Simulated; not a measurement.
Results of PBE-D3(BJ) (plane waves, PAW) for rock-salt SrSe.

Numerical settings: plane-wave cutoff 520 eV, 10×10×10 k mesh, Fermi–Dirac smearing 0.01 eV, scalar-relativistic PAW data made under PBE.

Computed points:

```tsv
V (Å³/atom)	E − E_lowest (meV/atom)
28.155	16.90
28.754	7.24
29.353	1.75
29.952	0.00
30.551	1.62
31.150	6.26
31.749	13.64
```

Problem. What bulk modulus B0 and pressure derivative B′ does a third-order Birch–Murnaghan fit give?

Solution. V0 = 29.954 Å³/atom, B0 = 45.0 GPa, B′ = 4.3 (fit to the energies at full precision).

Measured, for comparison: equilibrium volume per atom 30.28 Å³/atom (room temperature, not corrected to a static lattice; as tabulated in Lucero et al. (2012), arXiv:1111.4515). Computed (rounded) less measured: equilibrium volume per atom -1.1 %. A static lattice is as a rule a little smaller and stiffer than an uncorrected measurement, which narrows the difference in the equilibrium volume per atom and would widen misses of the other sign.

The computed numbers hold no vibrational or temperature effects.

Cost on a shared machine: very roughly 50 core-seconds.

The program is a first-principles code.
